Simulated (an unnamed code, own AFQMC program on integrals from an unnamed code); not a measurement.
# BSiH₂ (doublet): quantum Monte Carlo beside coupled cluster at scale of all distances = 2.439, cc-pVDZ, part 2 of 2

unnamed code, Gaussian basis, and an in-house AFQMC program on its integrals; all values are calculated; cc-pVDZ, frozen cores. The steps go on from the part before.

**12. CCSD(T) on ROHF**

in.yaml

```yaml
crystal:
  periodic: [false, false, false]
  atoms:
    - {symbol: Si, position_ang: [-0.207318, 0.000001, 1.205568]}
    - {symbol: B, position_ang: [0.215785, -0.000003, -3.541077]}
    - {symbol: H, position_ang: [1.731138, -2.943478, 2.194382]}
    - {symbol: H, position_ang: [1.731141, 2.943480, 2.194378]}
basis:
  gaussian: {orbitals: cc-pVDZ}
magnetization: {spin_polarized: false, initial_magnetization: 1}
correlation: {method: ccsd_t, electrons: outside_noble_gas, hamiltonian_folder: ham}
```

On the command line:

```
$ dft run in.yaml --threads 1 --pin off --events-out ev --progress --plain --max-ram 1382MiB
```

Standard output, shortened:

```text
Functional definition: HF
  name "HF"
  cite "Fock, Z. Phys. 61, 126 (1930) doi:10.1007/BF01340294"
  parent pbe
[...]
408 factors; integrals over basis functions are off by at most 3.3e-4 eV
[...]
mean field -8548.88467507 eV, -314.1657171665 hartree, gradient 2.0e-6 eV, S^2 0.750000; 38 other end points of the search recorded, 0 dependent functions left out
[...]
determinant -8548.88467507 eV, -314.1657171665 hartree, with singles and doubles -8555.98505684 eV, -314.4266513838 hartree
determinant -8548.64493177 eV, -314.1569067629 hartree, with singles and doubles -8557.17576578 eV, -314.4704091302 hartree
determinant -8548.55806951 eV, -314.1537146339 hartree, with singles and doubles -8557.14562748 eV, -314.4693015684 hartree
determinant -8548.55456337 eV, -314.1535857854 hartree, with singles and doubles -8557.14082026 eV, -314.4691249062 hartree
[...]
determinant -8547.57762927 eV, -314.1176841194 hartree, with no singles and doubles
determinant -8545.62187910 eV, -314.0458116263 hartree, with no singles and doubles
determinant -8545.53118537 eV, -314.0424786934 hartree, with singles and doubles -8557.83160369 eV, -314.4945107290 hartree
unrestricted determinant -8554.73684545 eV, -314.3807804615 hartree, S^2 2.7329
6 core orbitals not correlated: weight in the atoms' cores, before any rotation towards them, 1.000 or more for the frozen orbitals, at most 0.000 for the correlated occupied ones
reference -8548.64493177 eV, -314.1569067629 hartree; 5, 4 occupied and 31, 32 virtual orbitals, 408 factors
second order -5.59641526 eV of doubles, -0.05865703 eV of singles
cycle   1  -9.37142565 eV  change   -3.5e-6 eV  update   4.8e-6
cycle   2  -9.37142252 eV  change    3.1e-6 eV  update   4.3e-6
perturbative correction -0.20936587 eV, -0.0076940538 hartree
WARN: the results are in doubt because among natural orbitals the method converges to other amplitudes
Total energy: -8558.22572016 eV, -314.5089942423 hartree
In doubt: among natural orbitals the method converges to other amplitudes
```

Wall time 42 s (1 thread of Arm Neoverse V2, shared host).

From the report: correlation -9.5808 eV; T1 0.369; largest double amplitude 0.15. The program marks this result as in doubt; its last lines say why.

This run also writes the integrals to the folder ham.

**13. CCSDT(Q) on ROHF**

Changes to in.yaml since step 12:

```diff
@@ -10,2 +10,2 @@
 magnetization: {spin_polarized: false, initial_magnetization: 1}
-correlation: {method: ccsd_t, electrons: outside_noble_gas, hamiltonian_folder: ham}
+correlation: {method: ccsdt_q, electrons: outside_noble_gas}
```

The command is unchanged.

Standard output:

```text
Functional definition: HF
  name "HF"
  cite "Fock, Z. Phys. 61, 126 (1930) doi:10.1007/BF01340294"
  parent pbe
  exchange = exact_x
  correlation = 0
697 factors; integrals over basis functions are off by at most 1.4e-7 eV
mean field evaluation 1: about -8543.0970 eV, gradient 1.7e1 eV
mean field evaluation 2: about -8543.1048 eV, gradient 1.7e1 eV
mean field evaluation 4: about -8543.4466 eV, gradient 1.9e1 eV
mean field evaluation 8: about -8547.5002 eV, gradient 1.5e0 eV
mean field evaluation 16: about -8547.5728 eV, gradient 1.6e-1 eV
mean field evaluation 32: about -8547.5776 eV, gradient 1.5e-2 eV
mean field evaluation 64: about -8547.0815 eV, gradient 3.2e0 eV
mean field evaluation 96: about -8547.5776 eV, gradient 3.3e-4 eV
mean field evaluation 128: about -8543.2554 eV, gradient 2.1e1 eV
mean field evaluation 160: about -8548.5546 eV, gradient 4.1e-3 eV
mean field evaluation 192: about -8547.3810 eV, gradient 5.4e-6 eV
mean field evaluation 224: about -8548.6442 eV, gradient 1.1e-1 eV
mean field evaluation 256: about -8548.6450 eV, gradient 2.9e-6 eV
mean field evaluation 288: about -8548.6995 eV, gradient 2.9e0 eV
mean field evaluation 320: about -8548.8715 eV, gradient 9.3e-1 eV
mean field evaluation 352: about -8548.5323 eV, gradient 6.2e-1 eV
mean field evaluation 384: about -8546.4655 eV, gradient 3.0e0 eV
mean field evaluation 416: about -8545.5518 eV, gradient 5.5e0 eV
mean field evaluation 448: about -8546.1309 eV, gradient 6.9e-1 eV
mean field evaluation 480: about -8548.5581 eV, gradient 8.5e-3 eV
mean field evaluation 512: about -8546.9898 eV, gradient 5.7e0 eV
mean field evaluation 544: about -8546.1887 eV, gradient 2.3e0 eV
mean field evaluation 576: about -8548.5560 eV, gradient 2.0e-2 eV
mean field evaluation 608: about -8548.5516 eV, gradient 2.9e-1 eV
mean field evaluation 640: about -8548.5581 eV, gradient 6.7e-3 eV
mean field evaluation 672: about -8548.6410 eV, gradient 4.2e-2 eV
mean field evaluation 704: about -8547.8645 eV, gradient 5.4e-1 eV
mean field evaluation 736: about -8544.0954 eV, gradient 6.8e-2 eV
mean field evaluation 768: about -8542.0078 eV, gradient 6.2e-1 eV
mean field evaluation 800: about -8544.1071 eV, gradient 2.1e-2 eV
mean field evaluation 832: about -8545.6631 eV, gradient 5.6e0 eV
mean field evaluation 864: about -8547.5736 eV, gradient 1.2e-1 eV
mean field evaluation 896: about -8547.3810 eV, gradient 1.8e-2 eV
mean field evaluation 928: about -8546.3767 eV, gradient 3.9e-2 eV
mean field evaluation 960: about -8546.3767 eV, gradient 7.8e-3 eV
mean field evaluation 992: about -8546.2888 eV, gradient 1.0e-3 eV
mean field evaluation 1024: about -8546.2482 eV, gradient 5.4e-2 eV
mean field evaluation 1056: about -8545.9698 eV, gradient 1.8e0 eV
mean field evaluation 1088: about -8546.0378 eV, gradient 2.3e-2 eV
mean field evaluation 1120: about -8546.0023 eV, gradient 6.1e-2 eV
mean field evaluation 1152: about -8546.6814 eV, gradient 4.0e0 eV
mean field evaluation 1184: about -8546.0611 eV, gradient 2.8e-1 eV
mean field evaluation 1216: about -8545.6907 eV, gradient 3.1e0 eV
mean field evaluation 1248: about -8547.5666 eV, gradient 1.2e-1 eV
mean field evaluation 1280: about -8547.6855 eV, gradient 3.2e0 eV
mean field evaluation 1312: about -8548.5582 eV, gradient 6.6e-3 eV
mean field evaluation 1344: about -8548.6449 eV, gradient 1.0e-2 eV
mean field evaluation 1376: about -8547.3799 eV, gradient 5.8e-2 eV
mean field evaluation 1408: about -8545.9821 eV, gradient 1.5e0 eV
mean field evaluation 1440: about -8546.0027 eV, gradient 3.4e-2 eV
mean field evaluation 1472: about -8546.1418 eV, gradient 1.3e-1 eV
mean field evaluation 1504: about -8545.5714 eV, gradient 1.1e0 eV
mean field evaluation 1536: about -8545.6875 eV, gradient 4.8e-1 eV
mean field evaluation 1568: about -8545.5812 eV, gradient 4.9e-1 eV
mean field evaluation 1600: about -8546.1022 eV, gradient 1.4e0 eV
mean field evaluation 1632: about -8546.1352 eV, gradient 4.8e-1 eV
mean field evaluation 1664: about -8546.0497 eV, gradient 2.8e-2 eV
mean field evaluation 1696: about -8546.0633 eV, gradient 4.7e-2 eV
mean field evaluation 1728: about -8546.3310 eV, gradient 1.6e-1 eV
mean field evaluation 1760: about -8546.3533 eV, gradient 1.6e-1 eV
mean field evaluation 1792: about -8545.7689 eV, gradient 5.9e0 eV
mean field evaluation 1824: about -8544.1634 eV, gradient 9.4e0 eV
mean field evaluation 1856: about -8547.5666 eV, gradient 1.2e-1 eV
mean field evaluation 1888: about -8545.9527 eV, gradient 2.7e-1 eV
mean field -8548.88464556 eV, -314.1657160822 hartree, gradient 2.7e-6 eV, S^2 0.750000; 38 other end points of the search recorded, 0 dependent functions left out
[... 19 lines left out ...]
determinant -8548.88464556 eV, -314.1657160822 hartree, with singles and doubles -8555.98503300 eV, -314.4266505080 hartree
determinant -8548.64495735 eV, -314.1569077030 hartree, with singles and doubles -8557.17580526 eV, -314.4704105813 hartree
determinant -8548.55808350 eV, -314.1537151478 hartree, with singles and doubles -8557.14565323 eV, -314.4693025146 hartree
determinant -8548.55457715 eV, -314.1535862920 hartree, with singles and doubles -8557.14084841 eV, -314.4691259406 hartree
determinant -8547.84714074 eV, -314.1275884834 hartree, with singles and doubles -8555.26584142 eV, -314.4002207049 hartree
determinant -8547.57760210 eV, -314.1176831209 hartree, with singles and doubles -8555.78677393 eV, -314.4193646213 hartree
determinant -8547.38102866 eV, -314.1104591803 hartree, with singles and doubles -8555.33570161 eV, -314.4027880192 hartree
determinant -8547.20265807 eV, -314.1039041820 hartree, with singles and doubles -8555.05708311 eV, -314.3925489785 hartree
determinant -8547.02109342 eV, -314.0972318044 hartree, with singles and doubles -8555.23615975 eV, -314.3991299236 hartree
determinant -8546.37884846 eV, -314.0736297372 hartree, with singles and doubles -8555.01897943 eV, -314.3911486940 hartree
determinant -8546.37669353 eV, -314.0735505450 hartree, with singles and doubles -8555.01759818 eV, -314.3910979338 hartree
determinant -8546.28879355 eV, -314.0703202802 hartree, with singles and doubles -8554.94101548 eV, -314.3882835716 hartree
determinant -8546.25035623 eV, -314.0689077349 hartree, with singles and doubles -8555.03323110 eV, -314.3916724331 hartree
determinant -8546.24939579 eV, -314.0688724394 hartree, with singles and doubles -8555.03340789 eV, -314.3916789302 hartree
determinant -8546.16227833 eV, -314.0656709318 hartree, with singles and doubles -8554.96658040 eV, -314.3892230649 hartree
determinant -8546.06327374 eV, -314.0620325801 hartree, with singles and doubles -8555.67117973 eV, -314.4151166130 hartree
determinant -8546.04969086 eV, -314.0615334184 hartree, with singles and doubles -8554.61752255 eV, -314.3763954256 hartree
determinant -8546.03773229 eV, -314.0610939494 hartree, with singles and doubles -8556.10861432 eV, -314.4311920375 hartree
determinant -8546.03717297 eV, -314.0610733947 hartree, with singles and doubles -8555.70051688 eV, -314.4161947332 hartree
determinant -8546.01497972 eV, -314.0602578076 hartree, with singles and doubles -8555.62780939 eV, -314.4135227821 hartree
determinant -8546.00269189 eV, -314.0598062381 hartree, with singles and doubles -8556.15997575 eV, -314.4330795353 hartree
determinant -8545.98902493 eV, -314.0593039869 hartree, with singles and doubles -8556.14463921 eV, -314.4325159279 hartree
determinant -8545.62191484 eV, -314.0458129397 hartree, with singles and doubles -8556.85010290 eV, -314.4584412401 hartree
determinant -8545.53121035 eV, -314.0424796112 hartree, with singles and doubles -8556.98729694 eV, -314.4634830281 hartree
determinant -8548.88464556 eV, -314.1657160822 hartree, with singles and doubles -8557.42571778 eV, -314.4795946971 hartree
determinant -8548.64495735 eV, -314.1569077030 hartree, with singles and doubles -8558.01643039 eV, -314.5013029848 hartree
determinant -8548.55808350 eV, -314.1537151478 hartree, with singles and doubles -8557.75462529 eV, -314.4916818250 hartree
determinant -8548.55457715 eV, -314.1535862920 hartree, with singles and doubles -8557.75452296 eV, -314.4916780646 hartree
determinant -8547.57760210 eV, -314.1176831209 hartree, with no singles and doubles
determinant -8545.62191484 eV, -314.0458129397 hartree, with no singles and doubles
determinant -8545.53121035 eV, -314.0424796112 hartree, with singles and doubles -8557.83161988 eV, -314.4945113241 hartree
unrestricted determinant -8554.73690522 eV, -314.3807826579 hartree, S^2 2.7329
6 core orbitals not correlated: weight in the atoms' cores, before any rotation towards them, 1.000 or more for the frozen orbitals, at most 0.000 for the correlated occupied ones
[... 1 line left out ...]
second order -5.59647511 eV of doubles, -0.05865680 eV of singles
[... 292 lines left out ...]
Error: SIGTERM received: run cancelled behind 2512 evaluations of the mean field
```

It took 2.9 min on 1 thread of Arm Neoverse V2, shared host.

The run was cut at its time limit; it gives no energy for the table.

**14. Phaseless AFQMC, CISD trial on ROHF**

It reads the integrals that the CCSD(T) run on this determinant wrote.

On the command line:

```
$ afqmc ham --method phaseless --trial cisd --walkers 60 --populations 1 --least-time 40 --time-step 0.005 --steps-per-block 50 --equilibration-blocks 40 --max-blocks 300 --target-error 0.00072 --factor-cut 1e-05 --start spin_pure --seed 2833 --release-times 0.24,0.51,0.99,1.62,2.4 --release-step 0.03 --release-every 4 --taylor-order 6
```

Standard output:

```text
orbitals 36  electrons 5 4  factors 195 of 408
reference energy -314.15690676 Eh
CCSD correlation -0.33580043 Eh in 104 cycles, weight of the determinant in the CISD state 0.3888
energy of the start -314.492707 Eh
 block  time / (1/Eh)  mean weight  energy / Eh
     1     0.250  1.0004  -314.481008
     2     0.500  0.9997  -314.476392
     3     0.750  1.0006  -314.472993
     4     1.000  1.0002  -314.466782
     5     1.250  1.0001  -314.472242
     6     1.500  1.0000  -314.471924
     7     1.750  0.9997  -314.475058
     8     2.000  1.0003  -314.473622
     9     2.250  0.9988  -314.474728
    10     2.500  0.9994  -314.472059
    17     4.250  1.0011  -314.482629
    25     6.250  1.0025  -314.465457
    33     8.250  0.9982  -314.484486
    41    10.250  0.9993  -314.470279
    49    12.250  1.0004  -314.465371
    57    14.250  0.9990  -314.489570
    65    16.250  0.9988  -314.494660
    73    18.250  1.0015  -314.488067
    81    20.250  0.9993  -314.483200
    89    22.250  0.9997  -314.492452
    97    24.250  1.0018  -314.493056
   105    26.250  1.0008  -314.505017
   113    28.250  1.0028  -314.495424
   121    30.250  1.0005  -314.483217
   129    32.250  0.9969  -314.462643
   137    34.250  1.0010  -314.475643
   145    36.250  1.0016  -314.491019
   153    38.250  1.0019  -314.467917
   161    40.250  1.0023  -314.491680
   169    42.250  1.0030  -314.456341
   177    44.250  1.0027  -314.486057
   185    46.250  1.0003  -314.476562
   193    48.250  0.9954  -314.453317
   201    50.250  1.0004  -314.499767
   209    52.250  0.9991  -314.464397
   217    54.250  1.0025  -314.489163
   225    56.250  0.9997  -314.471719
   233    58.250  1.0009  -314.456464
   241    60.250  0.9996  -314.488737
   249    62.250  1.0003  -314.466590
   257    64.250  1.0011  -314.473945
   265    66.250  1.0000  -314.472784
   273    68.250  1.0011  -314.485970
   281    70.250  0.9976  -314.495729
   289    72.250  0.9995  -314.464695
   297    74.250  1.0016  -314.470824
   305    76.250  1.0005  -314.487607
   313    78.250  1.0021  -314.482217
   321    80.250  0.9982  -314.481390
   329    82.250  1.0019  -314.461180
   337    84.250  0.9976  -314.470880
blocks merged  error / Eh  count
     1  0.000989  300
     2  0.001210  150
     4  0.001451  75
     8  0.001736  37
    16  0.002239  18
    32  0.003004  9
released: time / (1/Eh)  energy / Eh  error  mean overlap
  0.24  -314.480239  0.002376  1.0047
  0.51  -314.484525  0.002526  1.0003
  0.99  -314.487786  0.004198  0.9978
  1.62  -314.490749  0.004987  0.9775
  2.40  -314.498903  0.005507  0.9753
energy -314.479513 +/- 0.002239 Eh
```

Hardware: 1 thread of Arm Neoverse V2, shared host.

Energy -8557.4235 ± 0.0609 eV. The run doesn't count as converged. Caveats: constraint bias not in the error; error not settled; error above the target; amplitudes from another CCSD root; other amplitudes. The error still grows with block length (0.0472 to 0.0817 eV), so the bar may be too small.

**15. Phaseless AFQMC, single-determinant trial on ROHF**

It reads the integrals that the CCSD(T) run on this determinant wrote.

On the command line:

```
$ afqmc ham --method phaseless --trial hf --walkers 120 --populations 1 --least-time 40 --time-step 0.005 --steps-per-block 20 --equilibration-blocks 160 --max-blocks 600 --target-error 0.00216 --factor-cut 1e-05 --start spin_pure --seed 8934 --taylor-order 6
```

Standard output:

```text
orbitals 36  electrons 5 4  factors 195 of 408
reference energy -314.15690676 Eh
CCSD correlation -0.33580043 Eh in 104 cycles, weight of the determinant in the CISD state 0.3888
energy of the start -314.156908 Eh
 block  time / (1/Eh)  mean weight  energy / Eh
     1     0.100  0.9994  -314.178156
     2     0.200  0.9999  -314.198895
     3     0.300  1.0004  -314.213669
     4     0.400  1.0000  -314.225895
     5     0.500  1.0004  -314.238843
     6     0.600  0.9997  -314.253356
     7     0.700  1.0004  -314.262182
     8     0.800  1.0011  -314.268157
     9     0.900  1.0009  -314.276971
    10     1.000  1.0018  -314.286844
    20     2.000  0.9994  -314.356856
    39     3.900  1.0015  -314.461545
    58     5.800  0.9995  -314.359269
    77     7.700  1.0008  -314.409167
    96     9.600  0.9997  -314.396370
   115    11.500  1.0009  -314.387379
   134    13.400  0.9975  -314.373726
   153    15.300  0.9990  -314.401437
   172    17.200  0.9986  -314.421226
   191    19.100  1.0030  -314.429149
   210    21.000  1.0010  -314.420712
   229    22.900  0.9986  -314.426758
   248    24.800  0.9993  -314.470535
   267    26.700  1.0021  -314.464142
   286    28.600  0.9990  -314.377516
   305    30.500  1.0008  -314.383577
   324    32.400  1.0011  -314.412974
   343    34.300  1.0016  -314.488763
   362    36.200  1.0002  -314.377194
   381    38.100  1.0007  -314.395807
   400    40.000  0.9922  -314.425042
   419    41.900  1.0002  -314.380684
   438    43.800  0.9985  -314.389048
   457    45.700  0.9995  -314.371509
   476    47.600  1.0004  -314.447908
   495    49.500  0.9988  -314.397527
   514    51.400  0.9982  -314.363351
   533    53.300  1.0010  -314.378760
   552    55.200  0.9982  -314.397914
   571    57.100  0.9992  -314.382887
   590    59.000  1.0007  -314.417730
   609    60.900  1.0011  -314.449676
   628    62.800  0.9981  -314.397972
   647    64.700  1.0012  -314.404298
   666    66.600  0.9994  -314.356132
   685    68.500  1.0002  -314.389230
   704    70.400  0.9988  -314.395353
   723    72.300  1.0009  -314.379692
   742    74.200  1.0007  -314.415153
blocks merged  error / Eh  count
     1  0.001332  600
     2  0.001755  300
     4  0.002238  150
     8  0.002723  75
    16  0.003155  37
    32  0.003579  18
    64  0.004013  9
energy -314.404050 +/- 0.003579 Eh
```

Hardware: 1 thread of Arm Neoverse V2, shared host.

Energy -8555.3700 ± 0.0974 eV. Caveats: constraint bias not in the error; error above the target; amplitudes from another CCSD root; other amplitudes.

**16. AFQMC on the ladder**

On the ROHF determinant, counted from CCSD(T) (a yardstick, not exact):

```csv
level,energy (eV),from CCSD(T) (meV),statistical error (meV)
HF,-8548.6449,+9580.8,
MP2,-8554.3000,+3925.7,
CCSD,-8558.0164,+209.4,
CCSD(T),-8558.2257,0.0,
"Phaseless AFQMC, single-determinant trial, step 0.005, 120 walkers",-8555.3700,+2855.7,97.4
```

The functionals' totals stand on their own zeros and serve differences with other points: PBE -8567.047 eV; r2SCAN -8571.132 eV; PBE0 -8568.042 eV; B3LYP -8573.256 eV; wB97M-V -8571.190 eV; B2PLYP -8568.332 eV.

**17. Summary of results**

The summary covers parts 1 to 2.

```
                                                      quantity               value
Phaseless AFQMC, single-determinant trial on ROHF from CCSD(T)  +2855.7 ± 97.4 meV
```

Error bars are statistical and leave out the constraint, the time step and what remains of the start.
